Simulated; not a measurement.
**PH₃+ (doublet): correlated methods under varied settings**

What do other methods and options give for PH₃+ (doublet) at this geometry, and how long do they take?

Method: the settings change from run to run; program: unnamed code, Gaussian basis.

10 further runs of the same task are left out: 3 that didn't finish, 7 set aside as unsound or not needed. Runs told in other sessions of the task aren't counted.

## (1) What is computed

The geometry is a PBE0/def2-TZVP stationary point (not a proven minimum).

4 atoms, charge 1, spin multiplicity 2.

Atoms are counted from 1 here; the program's logs count them from 0.

Bond lengths: P1–H2 1.405 Å, P1–H3 1.405 Å, P1–H4 1.405 Å. Angles: H2–P1–H3 113.3°, H2–P1–H4 113.3°, H3–P1–H4 113.3°.

## (2) MP2 on ROHF/STO-3G

in.yaml

```yaml
crystal:
  periodic: [false, false, false]
  atoms:
    - {symbol: P, position_ang: [0.000079, -0.000045, -0.032941]}
    - {symbol: H, position_ang: [1.354052, 0.014506, 0.340675]}
    - {symbol: H, position_ang: [-0.690409, 1.166785, 0.334178]}
    - {symbol: H, position_ang: [-0.666085, -1.179917, 0.337423]}
basis:
  gaussian: {orbitals: STO-3G}
total_charge: 1
magnetization: {spin_polarized: false, initial_magnetization: 1}
correlation: {method: mp2, electrons: outside_noble_gas}
scf: {lower_state_search: off}
```

Command:

```bash
dft run in.yaml --threads 1 --pin off --events-out ev --progress --plain --max-ram 2393MiB
```

The log of the run:

```text
Functional definition: HF
  name "HF"
  cite "Fock, Z. Phys. 61, 126 (1930) doi:10.1007/BF01340294"
  parent pbe
  exchange = exact_x
  correlation = 0
these checks for a lower state are left out or cut short: stability, starts, cluster_reference, orbital_swaps, neighbouring_geometries, increment
128 factors; integrals over basis functions are off by at most 4.7e-5 eV
mean field evaluation 1: about -9208.0696 eV, gradient 2.8e0 eV
mean field evaluation 2: about -9208.0726 eV, gradient 2.8e0 eV
mean field evaluation 4: about -9208.1596 eV, gradient 1.0e-1 eV
mean field evaluation 8: about -9208.1597 eV, gradient 1.7e-6 eV
mean field -9208.15967320 eV, -338.3936264752 hartree, gradient 1.7e-6 eV, S^2 0.750000; 0 other end points of the search recorded, 0 dependent functions left out
5 core orbitals not correlated: weight in the atoms' cores, before any rotation towards them, 1.000 or more for the frozen orbitals, at most 0.000 for the correlated occupied ones
reference -9208.15967320 eV, -338.3936264752 hartree; 4, 3 occupied and 3, 4 virtual orbitals, 128 factors
second order -0.98438374 eV of doubles, -0.01084141 eV of singles
Total energy: -9209.15489834 eV, -338.4302003248 hartree
Checks for a lower state left out: stability, starts, cluster_reference, orbital_swaps, neighbouring_geometries, increment
```

Wall time 0.06 s (1 thread of Arm Neoverse V1, shared host).

## (3) CCSDT(Q) on UHF/6-31G

in.yaml

```yaml
crystal:
  periodic: [false, false, false]
  atoms:
    - {symbol: P, position_ang: [0.000079, -0.000045, -0.032941]}
    - {symbol: H, position_ang: [1.354052, 0.014506, 0.340675]}
    - {symbol: H, position_ang: [-0.690409, 1.166785, 0.334178]}
    - {symbol: H, position_ang: [-0.666085, -1.179917, 0.337423]}
basis:
  gaussian: {orbitals: 6-31G}
total_charge: 1
magnetization: {spin_polarized: true, initial_magnetization: 1}
correlation: {method: ccsdt_q, electrons: outside_noble_gas}
accuracy: high
scf: {omitted_lower_state_checks: [cluster_reference]}
output: {forces: true}
```

Launched as before.

The log of the run (excerpt; [...] marks lines left out):

```text
Functional definition: HF
  name "HF"
  cite "Fock, Z. Phys. 61, 126 (1930) doi:10.1007/BF01340294"
  parent pbe
[...]
408 factors; integrals over basis functions are off by at most 3.7e-9 eV
[...]
mean field -9308.51295415 eV, -342.0815415283 hartree, gradient 2.1e-8 eV, S^2 0.757730; 0 other end points of the search recorded, 0 dependent functions left out
5 core orbitals not correlated: weight in the atoms' cores, before any rotation towards them, 1.000 or more for the frozen orbitals, at most 0.000 for the correlated occupied ones
reference -9308.51295415 eV, -342.0815415283 hartree; 4, 3 occupied and 10, 11 virtual orbitals, 408 factors
second order -1.40503466 eV of doubles, -0.00000000 eV of singles
cycle   1  -1.76133887 eV  change   -3.6e-1 eV  update   4.8e-2
[...]
cycle  21  -1.97209979 eV  change   3.9e-10 eV  update  3.5e-10
perturbative correction -0.00061594 eV, -0.0000226354 hartree
[...]
Total energy: -9310.48566988 eV, -342.1540374943 hartree
Atom 0 at     0.000079    -0.000045    -0.032941 Å, force     0.000148    -0.000075    -0.055364 eV/Å
Atom 1 at     1.354052     0.014506     0.340675 Å, force     0.448218     0.004673     0.019527 eV/Å
Atom 2 at    -0.690409     1.166785     0.334178 Å, force    -0.228207     0.385917     0.017382 eV/Å
Atom 3 at    -0.666085    -1.179917     0.337423 Å, force    -0.220159    -0.390515     0.018455 eV/Å
Dipole moment:    -0.000186     0.000104     0.076926 e Å
Checks for a lower state left out: cluster_reference
```

It took 6 s on 1 thread of Arm Neoverse V1, shared host.

From the report: ⟨S²⟩ of the determinant 0.758 (pure doublet: 0.75); correlation -1.9727 eV; T1 0.006; largest double amplitude 0.05.

## (4) HF (ROHF)/STO-3G

in.yaml

```yaml
crystal:
  periodic: [false, false, false]
  atoms:
    - {symbol: P, position_ang: [0.000079, -0.000045, -0.032941]}
    - {symbol: H, position_ang: [1.354052, 0.014506, 0.340675]}
    - {symbol: H, position_ang: [-0.690409, 1.166785, 0.334178]}
    - {symbol: H, position_ang: [-0.666085, -1.179917, 0.337423]}
basis:
  gaussian: {orbitals: STO-3G}
total_charge: 1
magnetization: {spin_polarized: false, initial_magnetization: 1}
hamiltonian: {xc: hf}
output: {forces: true, orbitals: {seedname: orbitals}}
```

Same command.

The log of the run (excerpt; [...] marks lines left out):

```text
Functional definition: HF
  name "HF"
  cite "Fock, Z. Phys. 61, 126 (1930) doi:10.1007/BF01340294"
  parent pbe
[...]
128 factors; integrals over basis functions are off by at most 4.7e-5 eV
[...]
mean field -9208.15967320 eV, -338.3936264752 hartree, gradient 9.8e-6 eV, S^2 0.750000; 0 other end points of the search recorded, 0 dependent functions left out
[...]
reference -9208.15967320 eV, -338.3936264752 hartree; 9, 8 occupied and 3, 4 virtual orbitals, 128 factors
Total energy: -9208.15967320 eV, -338.3936264752 hartree
Atom 0 at     0.000079    -0.000045    -0.032941 Å, force     0.000069    -0.000027    -0.019797 eV/Å
Atom 1 at     1.354052     0.014506     0.340675 Å, force    -0.591665    -0.006126     0.005176 eV/Å
Atom 2 at    -0.690409     1.166785     0.334178 Å, force     0.301109    -0.509297     0.008019 eV/Å
Atom 3 at    -0.666085    -1.179917     0.337423 Å, force     0.290488     0.515449     0.006602 eV/Å
Dipole moment:    -0.000119     0.000067     0.049364 e Å
```

It took 0.06 s on 1 thread of Arm Neoverse V1, shared host.

## (5) CISDT/def2-SVP

in.yaml: that of step 4 with these lines changed.

```diff
@@ -8,6 +8,5 @@
 basis:
-  gaussian: {orbitals: STO-3G}
+  gaussian: {orbitals: def2-SVP}
 total_charge: 1
 magnetization: {spin_polarized: false, initial_magnetization: 1}
-hamiltonian: {xc: hf}
-output: {forces: true, orbitals: {seedname: orbitals}}
+correlation: {active_space: {ras: {orbitals: [3, 1, 24], electrons: 7, max_holes: 3, max_particles: 3}, fixed_orbitals: true}}
```

Launched as before.

The log of the run:

```text
Functional definition: HF
  name "HF"
  cite "Fock, Z. Phys. 61, 126 (1930) doi:10.1007/BF01340294"
  parent pbe
  exchange = exact_x
  correlation = 0
317 factors; integrals over basis functions are off by at most 1.1e-3 eV
mean field evaluation 1: about -9307.0139 eV, gradient 9.1e0 eV
mean field evaluation 2: about -9307.0147 eV, gradient 9.1e0 eV
mean field evaluation 4: about -9307.5291 eV, gradient 5.5e-1 eV
mean field evaluation 8: about -9307.5334 eV, gradient 3.9e-6 eV
mean field -9307.53336202 eV, -342.0455421814 hartree, gradient 1.6e-6 eV, S^2 0.750000; 0 other end points of the search recorded, 0 dependent functions left out
reference -9307.53336202 eV, -342.0455421814 hartree; 9, 8 occupied and 24, 25 virtual orbitals, 317 factors
state -9311.12092461 eV, -342.1773826750 hartree
Total energy: -9311.12092461 eV, -342.1773826750 hartree
```

It took 2.1 s on 1 thread of Arm Neoverse V1, shared host.

From the report: 157,693 determinants.

## (6) MP2 on UHF/6-31G*

in.yaml

```yaml
crystal:
  periodic: [false, false, false]
  atoms:
    - {symbol: P, position_ang: [0.000079, -0.000045, -0.032941]}
    - {symbol: H, position_ang: [1.354052, 0.014506, 0.340675]}
    - {symbol: H, position_ang: [-0.690409, 1.166785, 0.334178]}
    - {symbol: H, position_ang: [-0.666085, -1.179917, 0.337423]}
basis:
  gaussian: {orbitals: "6-31G*"}
total_charge: 1
magnetization: {spin_polarized: true, initial_magnetization: 1}
correlation: {method: mp2, electrons: outside_noble_gas}
output: {forces: true}
```

Launched as before.

The log of the run (excerpt; [...] marks lines left out):

```text
Functional definition: HF
  name "HF"
  cite "Fock, Z. Phys. 61, 126 (1930) doi:10.1007/BF01340294"
  parent pbe
[...]
261 factors; integrals over basis functions are off by at most 8.3e-4 eV
[...]
mean field -9309.85220357 eV, -342.1307580369 hartree, gradient 2.2e-6 eV, S^2 0.756603; 0 other end points of the search recorded, 0 dependent functions left out
5 core orbitals not correlated: weight in the atoms' cores, before any rotation towards them, 1.000 or more for the frozen orbitals, at most 0.000 for the correlated occupied ones
reference -9309.85220357 eV, -342.1307580369 hartree; 4, 3 occupied and 16, 17 virtual orbitals, 261 factors
second order -2.25496356 eV of doubles, -0.00000000 eV of singles
[...]
Total energy: -9312.10716713 eV, -342.2136264192 hartree
Atom 0 at     0.000079    -0.000045    -0.032941 Å, force    -0.000401     0.000235     0.172714 eV/Å
Atom 1 at     1.354052     0.014506     0.340675 Å, force    -0.226282    -0.002426    -0.058117 eV/Å
Atom 2 at    -0.690409     1.166785     0.334178 Å, force     0.115374    -0.194982    -0.057027 eV/Å
Atom 3 at    -0.666085    -1.179917     0.337423 Å, force     0.111309     0.197174    -0.057569 eV/Å
Dipole moment:    -0.000181     0.000102     0.075118 e Å
```

Run time: 0.18 s. Hardware: 1 thread of Arm Neoverse V1, shared host.

From the report: ⟨S²⟩ of the determinant 0.757 (pure doublet: 0.75).

## (7) CCSD(T) on UHF/6-31++G**

in.yaml: that of step 6 with these lines changed.

```diff
@@ -8,6 +8,7 @@
 basis:
-  gaussian: {orbitals: "6-31G*"}
+  gaussian: {orbitals: "6-31++G**"}
 total_charge: 1
 magnetization: {spin_polarized: true, initial_magnetization: 1}
-correlation: {method: mp2, electrons: outside_noble_gas}
+correlation: {method: ccsd_t, electrons: all}
+accuracy: high
 output: {forces: true}
```

Launched as before.

The log of the run (excerpt; [...] marks lines left out):

```text
Functional definition: HF
  name "HF"
  cite "Fock, Z. Phys. 61, 126 (1930) doi:10.1007/BF01340294"
  parent pbe
[...]
778 factors; integrals over basis functions are off by at most 4.1e-9 eV
[...]
mean field -9310.07899815 eV, -342.1390925837 hartree, gradient 2.0e-8 eV, S^2 0.756636; 0 other end points of the search recorded, 0 dependent functions left out
reference -9310.07899815 eV, -342.1390925837 hartree; 9, 8 occupied and 32, 33 virtual orbitals, 778 factors
second order -3.04770893 eV of doubles, -0.00000000 eV of singles
cycle   1  -3.51008698 eV  change   -4.6e-1 eV  update   4.6e-2
[...]
cycle  18  -3.68824425 eV  change   2.1e-10 eV  update   1.2e-9
perturbative correction -0.07310460 eV, -0.0026865445 hartree
[...]
Total energy: -9313.84034699 eV, -342.2773196043 hartree
Atom 0 at     0.000079    -0.000045    -0.032941 Å, force    -0.000543     0.000314     0.231327 eV/Å
Atom 1 at     1.354052     0.014506     0.340675 Å, force    -0.314235    -0.003365    -0.077866 eV/Å
Atom 2 at    -0.690409     1.166785     0.334178 Å, force     0.160211    -0.270763    -0.076354 eV/Å
Atom 3 at    -0.666085    -1.179917     0.337423 Å, force     0.154566     0.273814    -0.077107 eV/Å
Dipole moment:    -0.000165     0.000093     0.068284 e Å
```

Run time: 11 s. Hardware: 1 thread of Arm Neoverse V1, shared host.

From the report: ⟨S²⟩ of the determinant 0.757 (pure doublet: 0.75); correlation -3.7613 eV; T1 0.006; largest double amplitude 0.03.

## (8) CCSDT(Q) on UHF/STO-3G

in.yaml: that of step 7 with these lines changed.

```diff
@@ -8,7 +8,6 @@
 basis:
-  gaussian: {orbitals: "6-31++G**"}
+  gaussian: {orbitals: STO-3G}
 total_charge: 1
 magnetization: {spin_polarized: true, initial_magnetization: 1}
-correlation: {method: ccsd_t, electrons: all}
-accuracy: high
-output: {forces: true}
+correlation: {method: ccsdt_q, electrons: outside_noble_gas, diis_vectors: 1}
+scf: {omitted_lower_state_checks: [cluster_reference]}
```

Launched as before.

The log of the run:

```text
Functional definition: HF
  name "HF"
  cite "Fock, Z. Phys. 61, 126 (1930) doi:10.1007/BF01340294"
  parent pbe
  exchange = exact_x
  correlation = 0
these checks for a lower state are left out or cut short: cluster_reference
183 factors; integrals over basis functions are off by at most 2.3e-8 eV
mean field evaluation 1: about -9208.0796 eV, gradient 2.7e0 eV
mean field evaluation 2: about -9208.0744 eV, gradient 2.7e0 eV
mean field evaluation 4: about -9208.1858 eV, gradient 4.5e-1 eV
mean field evaluation 8: about -9208.1915 eV, gradient 6.7e-7 eV
mean field -9208.19149064 eV, -338.3947957448 hartree, gradient 8.0e-6 eV, S^2 0.756451; 0 other end points of the search recorded, 0 dependent functions left out
5 core orbitals not correlated: weight in the atoms' cores, before any rotation towards them, 1.000 or more for the frozen orbitals, at most 0.000 for the correlated occupied ones
reference -9208.19149064 eV, -338.3947957448 hartree; 4, 3 occupied and 3, 4 virtual orbitals, 183 factors
second order -0.97873176 eV of doubles, -0.00000000 eV of singles
cycle   1  -1.31316006 eV  change   -3.3e-1 eV  update   4.9e-2
cycle   2  -1.51879464 eV  change   -2.1e-1 eV  update   2.1e-2
cycle   3  -1.52923023 eV  change   -1.0e-2 eV  update   5.2e-3
cycle   4  -1.53699904 eV  change   -7.8e-3 eV  update   3.0e-3
cycle   5  -1.53553961 eV  change    1.5e-3 eV  update   7.9e-4
cycle   6  -1.53417759 eV  change    1.4e-3 eV  update   3.9e-4
cycle   7  -1.53388114 eV  change    3.0e-4 eV  update   1.3e-4
cycle   8  -1.53366994 eV  change    2.1e-4 eV  update   7.1e-5
cycle   9  -1.53364777 eV  change    2.2e-5 eV  update   3.1e-5
cycle  10  -1.53363232 eV  change    1.5e-5 eV  update   1.9e-5
cycle  11  -1.53363257 eV  change   -2.5e-7 eV  update   7.9e-6
cycle  12  -1.53363387 eV  change   -1.3e-6 eV  update   4.3e-6
cycle  13  -1.53363481 eV  change   -9.5e-7 eV  update   1.7e-6
cycle  14  -1.53363598 eV  change   -1.2e-6 eV  update   1.0e-6
cycle  15  -1.53363647 eV  change   -4.9e-7 eV  update   4.8e-7
cycle  16  -1.53363695 eV  change   -4.8e-7 eV  update   3.0e-7
perturbative correction -0.00030797 eV, -0.0000113176 hartree
Total energy: -9209.72543556 eV, -338.4511671808 hartree
Checks for a lower state left out: cluster_reference
```

It took 1.4 s on 1 thread of Arm Neoverse V1, shared host.

From the report: ⟨S²⟩ of the determinant 0.756 (pure doublet: 0.75); correlation -1.5339 eV; T1 0.003; largest double amplitude 0.07.

## (9) BCCD on UHF/cc-pVDZ

in.yaml: that of step 8 with these lines changed.

```diff
@@ -8,6 +8,5 @@
 basis:
-  gaussian: {orbitals: STO-3G}
+  gaussian: {orbitals: cc-pVDZ}
 total_charge: 1
 magnetization: {spin_polarized: true, initial_magnetization: 1}
-correlation: {method: ccsdt_q, electrons: outside_noble_gas, diis_vectors: 1}
-scf: {omitted_lower_state_checks: [cluster_reference]}
+correlation: {method: bccd, electrons: outside_noble_gas, diis_vectors: 12}
```

Launched as before.

The log of the run (excerpt; [...] marks lines left out):

```text
Functional definition: HF
  name "HF"
  cite "Fock, Z. Phys. 61, 126 (1930) doi:10.1007/BF01340294"
  parent pbe
[...]
321 factors; integrals over basis functions are off by at most 1.2e-3 eV
[...]
mean field -9310.51548839 eV, -342.1551333042 hartree, gradient 2.8e-6 eV, S^2 0.756886; 0 other end points of the search recorded, 0 dependent functions left out
5 core orbitals not correlated: weight in the atoms' cores, before any rotation towards them, 1.000 or more for the frozen orbitals, at most 0.000 for the correlated occupied ones
reference -9310.51548839 eV, -342.1551333042 hartree; 4, 3 occupied and 24, 25 virtual orbitals, 321 factors
second order -2.83565124 eV of doubles, -0.00000000 eV of singles
cycle   1  -3.36925791 eV  change   -5.3e-1 eV  update   5.0e-2
[...]
cycle   9  -3.55517832 eV  change    2.4e-6 eV  update   4.9e-6
Total energy: -9314.07066671 eV, -342.2857836978 hartree
```

Wall time 0.51 s (1 thread of Arm Neoverse V1, shared host).

From the report: ⟨S²⟩ of the determinant 0.757 (pure doublet: 0.75); correlation -3.5552 eV; largest double amplitude 0.04.

## (10) HF (ROHF)/def2-SVPD

in.yaml: that of step 9 with these lines changed.

```diff
@@ -8,5 +8,6 @@
 basis:
-  gaussian: {orbitals: cc-pVDZ}
+  gaussian: {orbitals: def2-SVPD}
 total_charge: 1
-magnetization: {spin_polarized: true, initial_magnetization: 1}
-correlation: {method: bccd, electrons: outside_noble_gas, diis_vectors: 12}
+magnetization: {spin_polarized: false, initial_magnetization: 1}
+hamiltonian: {xc: hf, pseudopotentials: {relativity: scalar}}
+output: {orbitals: {seedname: orbitals}}
```

The command is unchanged.

The log of the run:

```text
Functional definition: HF
  name "HF"
  cite "Fock, Z. Phys. 61, 126 (1930) doi:10.1007/BF01340294"
  parent pbe
  exchange = exact_x
  correlation = 0
458 factors; their error is unknown
mean field evaluation 1: about -9326.6092 eV, gradient 9.2e0 eV
mean field evaluation 2: about -9327.1058 eV, gradient 2.8e0 eV
mean field evaluation 4: about -9327.1814 eV, gradient 1.7e-1 eV
mean field evaluation 8: about -9327.5523 eV, gradient 6.3e-2 eV
mean field -9327.55230356 eV, -342.7812247136 hartree, gradient 2.5e-5 eV, S^2 0.750000; 0 other end points of the search recorded, 0 dependent functions left out
reference -9327.55230356 eV, -342.7812247136 hartree; 9, 8 occupied and 39, 40 virtual orbitals, 458 factors
Total energy: -9327.55230356 eV, -342.7812247136 hartree
Relativity: scalar
```

It took 0.15 s on 1 thread of Arm Neoverse V1, shared host.

## (11) All runs side by side

```tsv
level	correlated	functions	energy (eV)	time
MP2 on ROHF/STO-3G	outside noble gas	12	-9209.1549	0.06 s
CCSDT(Q) on UHF/6-31G	outside noble gas	19	-9310.4857	6 s
HF (ROHF)/STO-3G		12	-9208.1597	0.06 s
CISDT/def2-SVP	outside noble gas	33	-9311.1209	2.1 s
MP2 on UHF/6-31G*	outside noble gas	25	-9312.1072	0.18 s
CCSD(T) on UHF/6-31++G**	all	41	-9313.8403	11 s
CCSDT(Q) on UHF/STO-3G	outside noble gas	12	-9209.7254	1.4 s
BCCD on UHF/cc-pVDZ	outside noble gas	33	-9314.0707	0.51 s
HF (ROHF)/def2-SVPD (relativity set)		48	-9327.5523	0.15 s
```

## (12) Summary of results

| quantity | value |
| --- | --- |
| runs | 9 |
| quickest | MP2 on ROHF/STO-3G, 0.06 s |
| slowest | CCSD(T) on UHF/6-31++G**, 11 s |

**Reading.** Total energies in different bases, with other cores or another treatment of relativity can't be set against each other. CCSD(T) on UHF/6-31++G** took 184 times as long as MP2 on ROHF/STO-3G; the jobs differ in more than the method.
